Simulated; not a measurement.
**MgNH (triplet): from Hartree-Fock to the top rungs at scale of all distances = 1.510, 6-31G**

How much of the correlation energy of MgNH (triplet) does each wave-function method recover here?

Method: 6-31G, core rule «outside noble gas», up to 6 orbitals frozen; program: unnamed code, Gaussian basis.

The runs, in order: UHF; CCSD(T) on ROHF; CCSD(T) on UHF; BCCD(T) on ROHF; CISD as a restricted active space (open shells left free, so some higher excitations enter); CCSDT(Q) on ROHF; CCSDT(Q) on UHF; CISDTQ; CCSDTQ on ROHF; CCSDTQ on UHF; CASSCF and MRCISD+Q, 4 electrons in 4 orbitals; CASSCF and NEVPT2, 4 electrons in 4 orbitals; CASSCF and MRCISD+Q, 8 electrons in 9 orbitals; CASSCF and NEVPT2, 8 electrons in 9 orbitals; Full CI.

22 further runs of the same task are left out: 8 for a known fault of the program, 10 that didn't finish, 4 set aside as unsound or not needed. Runs told in other sessions of the task aren't counted.

### 1 The geometry

The geometry derives from a PBE0/def2-TZVP stationary point (not a proven minimum). All distances are scaled together.

3 atoms, charge 0, spin multiplicity 3.

Atoms are counted from 1 here; the program's logs count them from 0.

No contacts short enough for the rule that draws bonds.

In the tables R marks a restricted open-shell determinant and U an unrestricted one; 'valence' is the active space of 8 electrons in 9 orbitals; 'pair' is the active space of 4 electrons in 4 orbitals; energies count from the table's Hartree-Fock row.

### 2 UHF

Input file in.yaml:

```yaml
crystal:
  periodic: [false, false, false]
  atoms:
    - {symbol: N, position_ang: [0.000000, 0.000000, 0.438252]}
    - {symbol: Mg, position_ang: [0.000000, 0.000000, -2.403115]}
    - {symbol: H, position_ang: [0.000000, 0.000000, 1.964862]}
basis:
  gaussian: {orbitals: 6-31G}
magnetization: {spin_polarized: true, initial_magnetization: 2}
hamiltonian: {xc: hf}
output: {orbitals: {seedname: orbitals}}
```

Run with:

```bash
dft run in.yaml --threads 1 --pin off --events-out ev --progress --plain --max-ram 2393MiB
```

What it wrote:

```text
Functional definition: HF
  name "HF"
  cite "Fock, Z. Phys. 61, 126 (1930) doi:10.1007/BF01340294"
  parent pbe
  exchange = exact_x
  correlation = 0
296 factors; integrals over basis functions are off by at most 2.6e-4 eV
mean field evaluation 1: about -6923.9371 eV, gradient 5.3e0 eV
mean field evaluation 2: about -6923.9521 eV, gradient 5.4e0 eV
mean field evaluation 4: about -6924.3605 eV, gradient 1.7e0 eV
mean field evaluation 8: about -6924.7607 eV, gradient 5.7e-1 eV
mean field evaluation 16: about -6924.7810 eV, gradient 4.9e-4 eV
mean field evaluation 32: about -6924.7669 eV, gradient 1.9e-1 eV
mean field evaluation 64: about -6924.0515 eV, gradient 2.7e0 eV
mean field evaluation 96: about -6919.5345 eV, gradient 1.8e1 eV
mean field evaluation 128: about -6910.0310 eV, gradient 1.5e1 eV
mean field -6924.78102564 eV, -254.4810089070 hartree, gradient 3.6e-6 eV, S^2 2.484306; 2 other end points of the search recorded, 0 dependent functions left out
reference -6924.78102564 eV, -254.4810089070 hartree; 11, 9 occupied and 13, 15 virtual orbitals, 296 factors
Total energy: -6924.78102564 eV, -254.4810089070 hartree
```

It took 0.24 s on 1 thread of INTEL XEON PLATINUM 8581C at 2.10GHz, shared host.

From the report: ⟨S²⟩ of the determinant 2.484 (pure triplet: 2.00).

### 3 CCSD(T) on ROHF

Edit in.yaml of step 2 so:

```diff
@@ -8,4 +8,4 @@
   gaussian: {orbitals: 6-31G}
-magnetization: {spin_polarized: true, initial_magnetization: 2}
-hamiltonian: {xc: hf}
-output: {orbitals: {seedname: orbitals}}
+magnetization: {spin_polarized: false, initial_magnetization: 2}
+correlation: {method: ccsd_t, electrons: outside_noble_gas}
+output: {forces: true}
```

The command is unchanged.

What it wrote, cut to the lines that bear on the results:

```text
Functional definition: HF
  name "HF"
  cite "Fock, Z. Phys. 61, 126 (1930) doi:10.1007/BF01340294"
  parent pbe
[...]
296 factors; integrals over basis functions are off by at most 2.6e-4 eV
[...]
mean field -6924.06792444 eV, -254.4548029215 hartree, gradient 4.0e-6 eV, S^2 2.000000; 10 other end points of the search recorded, 0 dependent functions left out
[...]
determinant -6924.06792444 eV, -254.4548029215 hartree, with singles and doubles -6927.67415634 eV, -254.5873294995 hartree
determinant -6921.85630088 eV, -254.3735272545 hartree, with singles and doubles -6925.42779651 eV, -254.5047772981 hartree
determinant -6919.53254769 eV, -254.2881308998 hartree, with singles and doubles -6922.69612342 eV, -254.4043901636 hartree
determinant -6917.97561751 eV, -254.2309147711 hartree, with singles and doubles -6921.67195745 eV, -254.3667527585 hartree
determinant -6917.86923781 eV, -254.2270053895 hartree, with singles and doubles -6921.44466956 eV, -254.3584000826 hartree
6 core orbitals not correlated: weight in the atoms' cores, before any rotation towards them, 1.000 or more for the frozen orbitals, at most 0.000 for the correlated occupied ones
reference -6924.06792444 eV, -254.4548029215 hartree; 5, 3 occupied and 13, 15 virtual orbitals, 296 factors
second order -2.48347351 eV of doubles, -0.06327726 eV of singles
cycle   1  -3.60569220 eV  change    5.4e-4 eV  update   3.0e-3
[...]
cycle  13  -3.61144364 eV  change    4.8e-7 eV  update   1.7e-6
perturbative correction -0.05523269 eV, -0.0020297640 hartree
[...]
Total energy: -6927.73460077 eV, -254.5895507912 hartree
Atom 0 at     0.000000     0.000000     0.438252 Å, force     0.000000     0.000000     3.341687 eV/Å
Atom 1 at     0.000000     0.000000    -2.403115 Å, force    -0.000000     0.000000    -0.251646 eV/Å
Atom 2 at     0.000000     0.000000     1.964862 Å, force    -0.000000     0.000000    -3.090040 eV/Å
Dipole moment:     0.000000    -0.000000     0.441162 e Å
```

Wall time 1.4 s (1 thread of INTEL XEON PLATINUM 8581C at 2.10GHz, shared host).

From the report: correlation -3.6667 eV; T1 0.037; largest double amplitude 0.12.

### 4 CCSD(T) on UHF

Edit in.yaml of step 3 so:

```diff
@@ -8,3 +8,3 @@
   gaussian: {orbitals: 6-31G}
-magnetization: {spin_polarized: false, initial_magnetization: 2}
+magnetization: {spin_polarized: true, initial_magnetization: 2}
 correlation: {method: ccsd_t, electrons: outside_noble_gas}
```

Same command.

What it wrote, cut to the lines that bear on the results:

```text
Functional definition: HF
  name "HF"
  cite "Fock, Z. Phys. 61, 126 (1930) doi:10.1007/BF01340294"
  parent pbe
[...]
296 factors; integrals over basis functions are off by at most 2.6e-4 eV
[...]
mean field -6924.78102564 eV, -254.4810089070 hartree, gradient 1.5e-6 eV, S^2 2.484306; 21 other end points of the search recorded, 0 dependent functions left out
determinant -6924.78102564 eV, -254.4810089070 hartree, with singles and doubles -6927.65341616 eV, -254.5865673116 hartree
determinant -6922.10358114 eV, -254.3826146365 hartree, with singles and doubles -6925.49196038 eV, -254.5071352770 hartree
determinant -6922.05331059 eV, -254.3807672279 hartree, with singles and doubles -6925.41358571 eV, -254.5042550608 hartree
determinant -6921.92764674 eV, -254.3761491666 hartree, with singles and doubles -6925.38978883 eV, -254.5033805418 hartree
[...]
6 core orbitals not correlated: weight in the atoms' cores, before any rotation towards them, 1.000 or more for the frozen orbitals, at most 0.000 for the correlated occupied ones
reference -6924.78102564 eV, -254.4810089070 hartree; 5, 3 occupied and 13, 15 virtual orbitals, 296 factors
second order -1.72137477 eV of doubles, -0.00000000 eV of singles
cycle   1  -2.87116728 eV  change    1.2e-3 eV  update   6.4e-3
[...]
cycle  21  -2.89724322 eV  change   -5.1e-8 eV  update   7.3e-8
perturbative correction -0.04981785 eV, -0.0018307722 hartree
[...]
Total energy: -6927.72808671 eV, -254.5893114037 hartree
Atom 0 at     0.000000     0.000000     0.438252 Å, force    -0.000000    -0.000000     3.404651 eV/Å
Atom 1 at     0.000000     0.000000    -2.403115 Å, force    -0.000000    -0.000000    -0.261824 eV/Å
Atom 2 at     0.000000     0.000000     1.964862 Å, force    -0.000000    -0.000000    -3.142827 eV/Å
Dipole moment:     0.000000     0.000000     0.452579 e Å
```

Wall time 1.6 s (1 thread of INTEL XEON PLATINUM 8581C at 2.10GHz, shared host).

From the report: ⟨S²⟩ of the determinant 2.484 (pure triplet: 2.00); correlation -2.9471 eV; T1 0.072; largest double amplitude 0.14.

### 5 BCCD(T) on ROHF

Edit in.yaml of step 4 so:

```diff
@@ -8,4 +8,3 @@
   gaussian: {orbitals: 6-31G}
-magnetization: {spin_polarized: true, initial_magnetization: 2}
-correlation: {method: ccsd_t, electrons: outside_noble_gas}
-output: {forces: true}
+magnetization: {spin_polarized: false, initial_magnetization: 2}
+correlation: {method: bccd_t, electrons: outside_noble_gas}
```

The command is unchanged.

What it wrote, cut to the lines that bear on the results:

```text
Functional definition: HF
  name "HF"
  cite "Fock, Z. Phys. 61, 126 (1930) doi:10.1007/BF01340294"
  parent pbe
[...]
296 factors; integrals over basis functions are off by at most 2.6e-4 eV
[...]
mean field -6924.06792444 eV, -254.4548029215 hartree, gradient 4.0e-6 eV, S^2 2.000000; 10 other end points of the search recorded, 0 dependent functions left out
[...]
determinant -6924.06792444 eV, -254.4548029215 hartree, with singles and doubles -6927.67415634 eV, -254.5873294995 hartree
determinant -6921.85630088 eV, -254.3735272545 hartree, with singles and doubles -6925.42779651 eV, -254.5047772981 hartree
determinant -6919.53254769 eV, -254.2881308998 hartree, with singles and doubles -6922.69612342 eV, -254.4043901636 hartree
determinant -6917.97561751 eV, -254.2309147711 hartree, with singles and doubles -6921.67195745 eV, -254.3667527585 hartree
determinant -6917.86923781 eV, -254.2270053895 hartree, with singles and doubles -6921.44466956 eV, -254.3584000826 hartree
6 core orbitals not correlated: weight in the atoms' cores, before any rotation towards them, 1.000 or more for the frozen orbitals, at most 0.000 for the correlated occupied ones
reference -6924.06792444 eV, -254.4548029215 hartree; 5, 3 occupied and 13, 15 virtual orbitals, 296 factors
second order -2.48347351 eV of doubles, -0.06327726 eV of singles
cycle   1  -3.61303156 eV  change   -6.8e-3 eV  update   1.1e-2
[...]
cycle  13  -3.61032344 eV  change   -4.1e-6 eV  update   3.4e-6
perturbative correction -0.05519899 eV, -0.0020285257 hartree
Total energy: -6927.73344687 eV, -254.5895083862 hartree
```

Wall time 1.2 s (1 thread of INTEL XEON PLATINUM 8581C at 2.10GHz, shared host).

From the report: correlation -3.6655 eV; largest double amplitude 0.12.

### 6 CISD as a restricted active space (open shells left free, so some higher excitations enter)

Edit in.yaml of step 5 so:

```diff
@@ -9,2 +9,2 @@
 magnetization: {spin_polarized: false, initial_magnetization: 2}
-correlation: {method: bccd_t, electrons: outside_noble_gas}
+correlation: {active_space: {ras: {orbitals: [3, 2, 13], electrons: 8, max_holes: 2, max_particles: 2}, fixed_orbitals: true}}
```

Same command.

What it wrote, cut to the lines that bear on the results:

```text
Functional definition: HF
  name "HF"
  cite "Fock, Z. Phys. 61, 126 (1930) doi:10.1007/BF01340294"
  parent pbe
[...]
296 factors; integrals over basis functions are off by at most 2.6e-4 eV
[...]
mean field -6924.06792444 eV, -254.4548029215 hartree, gradient 4.0e-6 eV, S^2 2.000000; 10 other end points of the search recorded, 0 dependent functions left out
reference -6924.06792444 eV, -254.4548029215 hartree; 11, 9 occupied and 13, 15 virtual orbitals, 296 factors
state -6927.39519010 eV, -254.5770776789 hartree
Total energy: -6927.39519010 eV, -254.5770776789 hartree
```

Wall time 0.87 s (1 thread of INTEL XEON PLATINUM 8581C at 2.10GHz, shared host).

From the report: 3,908 determinants.

### 7 CCSDT(Q) on ROHF

Edit in.yaml of step 6 so:

```diff
@@ -9,2 +9,2 @@
 magnetization: {spin_polarized: false, initial_magnetization: 2}
-correlation: {active_space: {ras: {orbitals: [3, 2, 13], electrons: 8, max_holes: 2, max_particles: 2}, fixed_orbitals: true}}
+correlation: {method: ccsdt_q, electrons: outside_noble_gas}
```

Launched as before.

What it wrote, cut to the lines that bear on the results:

```text
Functional definition: HF
  name "HF"
  cite "Fock, Z. Phys. 61, 126 (1930) doi:10.1007/BF01340294"
  parent pbe
[...]
500 factors; integrals over basis functions are off by at most 1.7e-7 eV
[...]
mean field -6924.06795864 eV, -254.4548041783 hartree, gradient 4.0e-6 eV, S^2 2.000000; 10 other end points of the search recorded, 0 dependent functions left out
[...]
determinant -6924.06795864 eV, -254.4548041783 hartree, with singles and doubles -6927.67419003 eV, -254.5873307372 hartree
determinant -6921.85635265 eV, -254.3735291570 hartree, with singles and doubles -6925.42785285 eV, -254.5047793687 hartree
determinant -6919.53262742 eV, -254.2881338301 hartree, with singles and doubles -6922.69621699 eV, -254.4043936022 hartree
determinant -6917.97573289 eV, -254.2309190113 hartree, with singles and doubles -6921.67207193 eV, -254.3667569655 hartree
determinant -6917.86936340 eV, -254.2270100047 hartree, with singles and doubles -6921.44479224 eV, -254.3584045909 hartree
6 core orbitals not correlated: weight in the atoms' cores, before any rotation towards them, 1.000 or more for the frozen orbitals, at most 0.000 for the correlated occupied ones
reference -6924.06795864 eV, -254.4548041783 hartree; 5, 3 occupied and 13, 15 virtual orbitals, 500 factors
second order -2.48350389 eV of doubles, -0.06327604 eV of singles
cycle   1  -3.12250232 eV  change   -5.7e-1 eV  update   9.9e-2
[...]
cycle  25  -3.68115590 eV  change   -4.6e-7 eV  update   3.5e-7
perturbative correction -0.00657238 eV, -0.0002415305 hartree
Total energy: -6927.75568693 eV, -254.5903256932 hartree
```

Run time: 3.3 s. Hardware: 1 thread of INTEL XEON PLATINUM 8581C at 2.10GHz, shared host.

From the report: correlation -3.6877 eV; T1 0.036; largest double amplitude 0.12.

### 8 CCSDT(Q) on UHF

Edit in.yaml of step 7 so:

```diff
@@ -8,3 +8,3 @@
   gaussian: {orbitals: 6-31G}
-magnetization: {spin_polarized: false, initial_magnetization: 2}
+magnetization: {spin_polarized: true, initial_magnetization: 2}
 correlation: {method: ccsdt_q, electrons: outside_noble_gas}
```

Launched as before.

What it wrote, cut to the lines that bear on the results:

```text
Functional definition: HF
  name "HF"
  cite "Fock, Z. Phys. 61, 126 (1930) doi:10.1007/BF01340294"
  parent pbe
[...]
500 factors; integrals over basis functions are off by at most 1.7e-7 eV
[...]
mean field -6924.78105242 eV, -254.4810098912 hartree, gradient 1.5e-6 eV, S^2 2.484306; 21 other end points of the search recorded, 0 dependent functions left out
determinant -6924.78105242 eV, -254.4810098912 hartree, with singles and doubles -6927.65344566 eV, -254.5865683960 hartree
determinant -6922.10362633 eV, -254.3826162972 hartree, with singles and doubles -6925.49201048 eV, -254.5071371182 hartree
determinant -6922.05336490 eV, -254.3807692238 hartree, with singles and doubles -6925.41363407 eV, -254.5042568379 hartree
determinant -6921.92771368 eV, -254.3761516267 hartree, with singles and doubles -6925.38983605 eV, -254.5033822772 hartree
[...]
determinant -6921.46657097 eV, -254.3592049447 hartree, with singles and doubles -6924.54212607 eV, -254.4722295097 hartree
determinant -6921.46154076 eV, -254.3590200877 hartree, with singles and doubles -6924.36316583 eV, -254.4656528424 hartree
determinant -6921.37733254 eV, -254.3559254929 hartree, with singles and doubles -6924.31712051 eV, -254.4639607081 hartree
6 core orbitals not correlated: weight in the atoms' cores, before any rotation towards them, 1.000 or more for the frozen orbitals, at most 0.000 for the correlated occupied ones
reference -6924.78105242 eV, -254.4810098912 hartree; 5, 3 occupied and 13, 15 virtual orbitals, 500 factors
second order -1.72138923 eV of doubles, -0.00000000 eV of singles
cycle   1  -2.16826716 eV  change   -4.5e-1 eV  update   9.4e-2
[...]
cycle  29  -2.96908786 eV  change    4.3e-7 eV  update   3.7e-7
perturbative correction -0.00544246 eV, -0.0002000068 hartree
Total energy: -6927.75558275 eV, -254.5903218645 hartree
```

Run time: 3.5 s. Hardware: 1 thread of INTEL XEON PLATINUM 8581C at 2.10GHz, shared host.

From the report: ⟨S²⟩ of the determinant 2.484 (pure triplet: 2.00); correlation -2.9745 eV; T1 0.076; largest double amplitude 0.15.

### 9 CISDTQ

Edit in.yaml of step 8 so:

```diff
@@ -8,3 +8,3 @@
   gaussian: {orbitals: 6-31G}
-magnetization: {spin_polarized: true, initial_magnetization: 2}
-correlation: {method: ccsdt_q, electrons: outside_noble_gas}
+magnetization: {spin_polarized: false, initial_magnetization: 2}
+correlation: {active_space: {ras: {orbitals: [3, 2, 13], electrons: 8, max_holes: 4, max_particles: 4}, fixed_orbitals: true}}
```

Launched as before.

What it wrote, cut to the lines that bear on the results:

```text
Functional definition: HF
  name "HF"
  cite "Fock, Z. Phys. 61, 126 (1930) doi:10.1007/BF01340294"
  parent pbe
[...]
296 factors; integrals over basis functions are off by at most 2.6e-4 eV
[...]
mean field -6924.06792444 eV, -254.4548029215 hartree, gradient 4.0e-6 eV, S^2 2.000000; 10 other end points of the search recorded, 0 dependent functions left out
reference -6924.06792444 eV, -254.4548029215 hartree; 11, 9 occupied and 13, 15 virtual orbitals, 296 factors
state -6927.74481827 eV, -254.5899262775 hartree
Total energy: -6927.74481827 eV, -254.5899262775 hartree
```

Run time: 6.5 s. Hardware: 1 thread of INTEL XEON PLATINUM 8581C at 2.10GHz, shared host.

From the report: 276,300 determinants.

### 10 CCSDTQ on ROHF

Edit in.yaml of step 9 so:

```diff
@@ -9,2 +9,2 @@
 magnetization: {spin_polarized: false, initial_magnetization: 2}
-correlation: {active_space: {ras: {orbitals: [3, 2, 13], electrons: 8, max_holes: 4, max_particles: 4}, fixed_orbitals: true}}
+correlation: {method: ccsdtq, electrons: outside_noble_gas}
```

Same command.

What it wrote, cut to the lines that bear on the results:

```text
Functional definition: HF
  name "HF"
  cite "Fock, Z. Phys. 61, 126 (1930) doi:10.1007/BF01340294"
  parent pbe
[...]
500 factors; integrals over basis functions are off by at most 1.7e-7 eV
[...]
mean field -6924.06795864 eV, -254.4548041783 hartree, gradient 4.0e-6 eV, S^2 2.000000; 10 other end points of the search recorded, 0 dependent functions left out
[...]
determinant -6924.06795864 eV, -254.4548041783 hartree, with singles and doubles -6927.67419003 eV, -254.5873307372 hartree
determinant -6921.85635265 eV, -254.3735291570 hartree, with singles and doubles -6925.42785285 eV, -254.5047793687 hartree
determinant -6919.53262742 eV, -254.2881338301 hartree, with singles and doubles -6922.69621699 eV, -254.4043936022 hartree
determinant -6917.97573289 eV, -254.2309190113 hartree, with singles and doubles -6921.67207193 eV, -254.3667569655 hartree
determinant -6917.86936340 eV, -254.2270100047 hartree, with singles and doubles -6921.44479224 eV, -254.3584045909 hartree
6 core orbitals not correlated: weight in the atoms' cores, before any rotation towards them, 1.000 or more for the frozen orbitals, at most 0.000 for the correlated occupied ones
reference -6924.06795864 eV, -254.4548041783 hartree; 5, 3 occupied and 13, 15 virtual orbitals, 500 factors
second order -2.48350389 eV of doubles, -0.06327604 eV of singles
cycle   1  -3.12250232 eV  change   -5.7e-1 eV  update   9.9e-2
[...]
cycle  29  -3.68869419 eV  change    1.2e-7 eV  update   8.7e-7
Total energy: -6927.75665284 eV, -254.5903611897 hartree
```

Wall time 27 s (1 thread of INTEL XEON PLATINUM 8581C at 2.10GHz, shared host).

From the report: correlation -3.6887 eV; T1 0.036; largest double amplitude 0.12.

### 11 CCSDTQ on UHF

Edit in.yaml of step 10 so:

```diff
@@ -8,3 +8,3 @@
   gaussian: {orbitals: 6-31G}
-magnetization: {spin_polarized: false, initial_magnetization: 2}
+magnetization: {spin_polarized: true, initial_magnetization: 2}
 correlation: {method: ccsdtq, electrons: outside_noble_gas}
```

Same command.

What it wrote, cut to the lines that bear on the results:

```text
Functional definition: HF
  name "HF"
  cite "Fock, Z. Phys. 61, 126 (1930) doi:10.1007/BF01340294"
  parent pbe
[...]
500 factors; integrals over basis functions are off by at most 1.7e-7 eV
[...]
mean field -6924.78105242 eV, -254.4810098912 hartree, gradient 1.5e-6 eV, S^2 2.484306; 21 other end points of the search recorded, 0 dependent functions left out
determinant -6924.78105242 eV, -254.4810098912 hartree, with singles and doubles -6927.65344566 eV, -254.5865683960 hartree
determinant -6922.10362633 eV, -254.3826162972 hartree, with singles and doubles -6925.49201048 eV, -254.5071371182 hartree
determinant -6922.05336490 eV, -254.3807692238 hartree, with singles and doubles -6925.41363407 eV, -254.5042568379 hartree
determinant -6921.92771368 eV, -254.3761516267 hartree, with singles and doubles -6925.38983605 eV, -254.5033822772 hartree
[...]
determinant -6921.51730642 eV, -254.3610694381 hartree, with singles and doubles -6924.46490551 eV, -254.4693917065 hartree
determinant -6921.46657097 eV, -254.3592049447 hartree, with singles and doubles -6924.54212607 eV, -254.4722295097 hartree
determinant -6921.46154076 eV, -254.3590200877 hartree, with singles and doubles -6924.36316583 eV, -254.4656528424 hartree
determinant -6921.37733254 eV, -254.3559254929 hartree, with singles and doubles -6924.31712051 eV, -254.4639607081 hartree
6 core orbitals not correlated: weight in the atoms' cores, before any rotation towards them, 1.000 or more for the frozen orbitals, at most 0.000 for the correlated occupied ones
reference -6924.78105242 eV, -254.4810098912 hartree; 5, 3 occupied and 13, 15 virtual orbitals, 500 factors
second order -1.72138923 eV of doubles, -0.00000000 eV of singles
cycle   1  -2.16826716 eV  change   -4.5e-1 eV  update   9.4e-2
[...]
cycle  40  -2.97648558 eV  change   -3.6e-7 eV  update   6.3e-7
Total energy: -6927.75753800 eV, -254.5903937187 hartree
```

It took 33 s on 1 thread of INTEL XEON PLATINUM 8581C at 2.10GHz, shared host.

From the report: ⟨S²⟩ of the determinant 2.484 (pure triplet: 2.00); correlation -2.9765 eV; T1 0.076; largest double amplitude 0.15.

(Part 1 of 2 ends here.)

Hardware for the timed runs behind this: one thread of Intel Xeon Platinum 8581C. The machines were shared, and the program was a development build.
